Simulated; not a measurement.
# BSiH₃+ (doublet): correlated methods under varied settings, part 2 of 2

Gaussian basis; the settings change from run to run.

## 9. MRCISD+Q(3,7)/6-31G

File in.yaml:

```yaml
crystal:
  periodic: [false, false, false]
  atoms:
    - {symbol: Si, position_ang: [0.000000, -0.085926, 0.595821]}
    - {symbol: B, position_ang: [0.000000, 0.089951, -1.333031]}
    - {symbol: H, position_ang: [0.000000, 1.095005, 1.517690]}
    - {symbol: H, position_ang: [0.000000, 1.201588, -1.778382]}
    - {symbol: H, position_ang: [0.000000, -0.867120, -2.043536]}
basis:
  gaussian: {orbitals: 6-31G}
total_charge: 1
magnetization: {spin_polarized: false, initial_magnetization: 1}
hamiltonian: {pseudopotentials: {relativity: none}}
correlation: {method: fic_mrcisd_q, electrons: outside_noble_gas, active_space: {window: {electrons: 3, orbitals: 7}}}
```

Command:

```
$ dft run in.yaml --threads 1 --pin off --events-out ev --progress --plain --max-ram 2393MiB
```

The log of the run:

```text
Functional definition: HF
  name "HF"
  cite "Fock, Z. Phys. 61, 126 (1930) doi:10.1007/BF01340294"
  parent pbe
  exchange = exact_x
  correlation = 0
362 factors; integrals over basis functions are off by at most 2.5e-4 eV
mean field evaluation 1: about -8566.4568 eV, gradient 1.8e1 eV
mean field evaluation 2: about -8566.4554 eV, gradient 1.8e1 eV
mean field evaluation 4: about -8568.5779 eV, gradient 2.1e0 eV
mean field evaluation 8: about -8568.6703 eV, gradient 9.7e-4 eV
mean field evaluation 16: about -8569.4697 eV, gradient 2.3e-1 eV
mean field evaluation 32: about -8569.4692 eV, gradient 1.9e-1 eV
mean field -8569.46989544 eV, -314.9222100622 hartree, gradient 1.0e-6 eV, S^2 0.750000; 7 other end points of the search recorded, 0 dependent functions left out
reference -8569.46989544 eV, -314.9222100622 hartree; 11, 10 occupied and 17, 18 virtual orbitals, 362 factors
state -8570.07460631 eV, -314.9444327768 hartree
contracted CI cycle   1: correlation 0.00000000 eV, 0.0000000000 hartree, residual 1.01e1 eV
contracted CI cycle   2: correlation -2.04316723 eV, -0.0750850107 hartree, residual 1.67e0 eV
contracted CI cycle   3: correlation -2.11614312 eV, -0.0777668254 hartree, residual 4.60e-1 eV
contracted CI cycle   4: correlation -2.12174482 eV, -0.0779726840 hartree, residual 1.49e-1 eV
contracted CI cycle   5: correlation -2.12234379 eV, -0.0779946956 hartree, residual 6.56e-2 eV
contracted CI cycle   6: correlation -2.12244054 eV, -0.0779982513 hartree, residual 2.48e-2 eV
contracted CI cycle   7: correlation -2.12245473 eV, -0.0779987727 hartree, residual 9.27e-3 eV
contracted CI cycle   8: correlation -2.12245702 eV, -0.0779988567 hartree, residual 4.10e-3 eV
contracted CI cycle   9: correlation -2.12245743 eV, -0.0779988719 hartree, residual 1.96e-3 eV
contracted CI cycle  10: correlation -2.12245752 eV, -0.0779988750 hartree, residual 7.86e-4 eV
state -8570.07460631 eV, -314.9444327768 hartree; corrected -8572.30899915 eV, -315.0265451989 hartree
Total energy: -8572.30899915 eV, -315.0265451989 hartree
```

Run time: 1.7 s. Hardware: 1 thread of Arm Neoverse V2, shared host.

From the report: 96 determinants; active occupations 1.97, 1.00, 0.02, 0.01, 0.00, 0.00, 0.00.

## 10. BCCD(T)/STO-3G

in.yaml: that of step 9 with these lines changed.

```diff
@@ -9,6 +9,8 @@
 basis:
-  gaussian: {orbitals: 6-31G}
+  gaussian: {orbitals: STO-3G, point_charges: [{charge: 0.50, position_ang: [2.509, -0.792, -0.873]}]}
 total_charge: 1
 magnetization: {spin_polarized: false, initial_magnetization: 1}
-hamiltonian: {pseudopotentials: {relativity: none}}
-correlation: {method: fic_mrcisd_q, electrons: outside_noble_gas, active_space: {window: {electrons: 3, orbitals: 7}}}
+hamiltonian: {xc: {name: B3LYP}}
+correlation: {method: bccd_t, electrons: outside_noble_gas, diis_vectors: 2}
+accuracy: high
+output: {forces: true}
```

Launched as before.

The log of the run:

```text
Functional definition: B3LYP
  name "B3LYP"
  cite "Stephens, Devlin, Chabalowski & Frisch, J. Phys. Chem. 98, 11623 (1994) doi:10.1021/j100096a001"
  cite "Becke, Phys. Rev. A 38, 3098 (1988) doi:10.1103/PhysRevA.38.3098"
  cite "Lee, Yang & Parr, Phys. Rev. B 37, 785 (1988) doi:10.1103/PhysRevB.37.785"
  cite "Vosko, Wilk & Nusair, Can. J. Phys. 58, 1200 (1980) doi:10.1139/p80-159"
  parameter a0 = 0.2
  parameter ax = 0.72
  parameter ac = 0.81
  exchange = (1 - a0 - ax)*slater_x + ax*b88_x + a0*exact_x
  correlation = (1 - ac)*vwn_rpa_c + ac*lyp_c
287 factors; integrals over basis functions are off by at most 2.8e-8 eV
mean field evaluation 1: about -8484.8005 eV, gradient 2.8e1 eV
mean field evaluation 2: about -8484.7528 eV, gradient 2.8e1 eV
mean field evaluation 4: about -8490.0749 eV, gradient 8.1e0 eV
mean field evaluation 8: about -8490.3807 eV, gradient 6.1e-2 eV
mean field evaluation 16: about -8490.3807 eV, gradient 8.9e-6 eV
mean field evaluation 32: about -8482.5720 eV, gradient 7.9e0 eV
mean field -8490.38072537 eV, -312.0157366704 hartree, gradient 5.5e-8 eV, S^2 0.750000; 3 other end points of the search recorded, 0 dependent functions left out
mean field evaluation 64: about -8468.3281 eV, gradient 1.4e1 eV
6 core orbitals not correlated: weight in the atoms' cores, before any rotation towards them, 0.999 or more for the frozen orbitals, at most 0.000 for the correlated occupied ones
reference -8471.26353767 eV, -311.3131929806 hartree; 5, 4 occupied and 6, 7 virtual orbitals, 287 factors
second order -1.53560432 eV of doubles, -0.08063480 eV of singles
cycle   1  -2.06615210 eV  change   -4.5e-1 eV  update   5.4e-2
cycle   2  -2.29204013 eV  change   -2.3e-1 eV  update   2.1e-2
cycle   3  -2.30010628 eV  change   -8.1e-3 eV  update   4.1e-3
cycle   4  -2.30116169 eV  change   -1.1e-3 eV  update   1.6e-3
cycle   5  -2.30132135 eV  change   -1.6e-4 eV  update   1.0e-3
cycle   6  -2.30134204 eV  change   -2.1e-5 eV  update   8.6e-4
cycle   7  -2.30125196 eV  change    9.0e-5 eV  update   7.4e-4
cycle   8  -2.30118200 eV  change    7.0e-5 eV  update   6.0e-4
cycle   9  -2.30112180 eV  change    6.0e-5 eV  update   4.3e-4
cycle  10  -2.30110971 eV  change    1.2e-5 eV  update   2.7e-4
cycle  11  -2.30109292 eV  change    1.7e-5 eV  update   1.7e-4
cycle  12  -2.30109264 eV  change    2.9e-7 eV  update   1.0e-4
cycle  13  -2.30109024 eV  change    2.4e-6 eV  update   6.9e-5
cycle  14  -2.30109176 eV  change   -1.5e-6 eV  update   4.9e-5
cycle  15  -2.30109012 eV  change    1.6e-6 eV  update   3.8e-5
cycle  16  -2.30108973 eV  change    3.8e-7 eV  update   3.3e-5
cycle  17  -2.30108841 eV  change    1.3e-6 eV  update   3.0e-5
cycle  18  -2.30108826 eV  change    1.6e-7 eV  update   2.7e-5
cycle  19  -2.30108775 eV  change    5.1e-7 eV  update   2.1e-5
cycle  20  -2.30108885 eV  change   -1.1e-6 eV  update   1.6e-5
cycle  21  -2.30108942 eV  change   -5.7e-7 eV  update   1.1e-5
cycle  22  -2.30109031 eV  change   -9.0e-7 eV  update   8.0e-6
cycle  23  -2.30109052 eV  change   -2.0e-7 eV  update   5.7e-6
cycle  24  -2.30109076 eV  change   -2.4e-7 eV  update   4.0e-6
cycle  25  -2.30109073 eV  change    2.4e-8 eV  update   3.0e-6
cycle  26  -2.30109081 eV  change   -7.9e-8 eV  update   2.6e-6
cycle  27  -2.30109073 eV  change    8.3e-8 eV  update   2.3e-6
cycle  28  -2.30109071 eV  change    2.0e-8 eV  update   2.1e-6
cycle  29  -2.30109059 eV  change    1.2e-7 eV  update   1.8e-6
cycle  30  -2.30109059 eV  change   -3.8e-9 eV  update   1.5e-6
cycle  31  -2.30109057 eV  change    2.7e-8 eV  update   1.2e-6
cycle  32  -2.30109057 eV  change   -5.6e-9 eV  update   8.4e-7
cycle  33  -2.30109054 eV  change    3.1e-8 eV  update   5.7e-7
cycle  34  -2.30109056 eV  change   -1.5e-8 eV  update   3.8e-7
cycle  35  -2.30109050 eV  change    5.3e-8 eV  update   3.0e-7
cycle  36  -2.30109050 eV  change  -3.0e-10 eV  update   2.5e-7
cycle  37  -2.30109050 eV  change    4.8e-9 eV  update   2.2e-7
cycle  38  -2.30109053 eV  change   -3.5e-8 eV  update   2.0e-7
cycle  39  -2.30109054 eV  change   -2.6e-9 eV  update   1.7e-7
cycle  40  -2.30109052 eV  change    2.1e-8 eV  update   1.5e-7
cycle  41  -2.30109054 eV  change   -2.4e-8 eV  update   1.3e-7
cycle  42  -2.30109055 eV  change   -1.0e-8 eV  update   9.6e-8
cycle  43  -2.30109054 eV  change    9.1e-9 eV  update   6.0e-8
cycle  44  -2.30109055 eV  change   -1.1e-8 eV  update   4.4e-8
cycle  45  -2.30109055 eV  change   -2.6e-9 eV  update   3.4e-8
cycle  46  -2.30109055 eV  change    3.1e-9 eV  update   2.7e-8
cycle  47  -2.30109056 eV  change   -8.9e-9 eV  update   2.0e-8
cycle  48  -2.30109057 eV  change   -1.0e-8 eV  update   2.0e-8
cycle  49  -2.30109050 eV  change    7.4e-8 eV  update   5.8e-8
cycle  50  -2.30109047 eV  change    3.1e-8 eV  update   2.5e-8
cycle  51  -2.30109046 eV  change    4.5e-9 eV  update   1.1e-8
cycle  52  -2.30109046 eV  change  -3.5e-10 eV  update   8.3e-9
cycle  53  -2.30109046 eV  change   9.2e-12 eV  update   7.0e-9
cycle  54  -2.30109046 eV  change  -5.6e-11 eV  update   5.9e-9
cycle  55  -2.30109046 eV  change   3.2e-11 eV  update   4.5e-9
cycle  56  -2.30109046 eV  change  -1.9e-10 eV  update   3.0e-9
cycle  57  -2.30109046 eV  change  -9.4e-11 eV  update   2.0e-9
cycle  58  -2.30109046 eV  change  -9.0e-11 eV  update   1.3e-9
cycle  59  -2.30109046 eV  change   3.1e-11 eV  update  9.1e-10
perturbative correction -0.02133741 eV, -0.0007841355 hartree
the calculation of the forces begins
Total energy: -8473.58596554 eV, -311.3985406308 hartree
Atom 0 at     0.000000    -0.085926     0.595821 Å, force    -0.305884    -0.016744     3.201876 eV/Å
Atom 1 at     0.000000     0.089951    -1.333031 Å, force    -0.553118     0.647949    -2.746605 eV/Å
Atom 2 at     0.000000     1.095005     1.517690 Å, force    -0.155770    -0.198200    -0.348031 eV/Å
Atom 3 at     0.000000     1.201588    -1.778382 Å, force     0.113952    -0.227900     0.058384 eV/Å
Atom 4 at     0.000000    -0.867120    -2.043536 Å, force     0.154524     0.106642     0.173667 eV/Å
Dipole moment:    -0.098417    -0.038538     0.375741 e Å
```

It took 4.1 s on 1 thread of Arm Neoverse V2, shared host.

From the report: correlation -2.3224 eV; largest double amplitude 0.05.

## 11. The runs in one table

 † marks a result that the program doubts.

| level | correlated | functions | energy (eV) | time |
| --- | --- | --- | --- | --- |
| BCCD(T) on UHF/STO-3G | outside noble gas | 17 | -8476.1978 | 0.3 s |
| NEVPT4(SD)(1,3)/STO-3G † | all | 17 | -8476.1790 | 0.27 s |
| MRCISD+Q(relaxed)(3,7)/6-31G | outside noble gas | 28 | -8572.3159 | 1.8 s |
| CCSD(T) on ROHF/def2-SVP | outside noble gas | 47 | -8572.5399 | 1.8 s |
| CASSCF(3,4)/cc-pVDZ (lowest root of an average) |  | 47 | -8570.8757 | 2.1 s |
| CISD/def2-SVPD | outside noble gas | 68 | -8572.3711 | 6.5 s |
| BCCD on UHF/STO-3G | valence | 17 | -8476.1768 | 0.33 s |
| MRCISD+Q(3,7)/6-31G | outside noble gas | 28 | -8572.3090 | 1.7 s |
| BCCD(T)/STO-3G (beside a point charge, on B3LYP orbitals) | outside noble gas | 17 | -8473.5860 | 4.1 s |

## 12. Outcome

The summary covers parts 1 to 2.

```
quantity                             value
    runs                                 9
quickest  NEVPT4(SD)(1,3)/STO-3G †, 0.27 s
 slowest             CISD/def2-SVPD, 6.5 s
```

Total energies in different bases, with other cores or another treatment of relativity can't be set against each other. CISD/def2-SVPD took 24 times as long as NEVPT4(SD)(1,3)/STO-3G †; the jobs differ in more than the method.
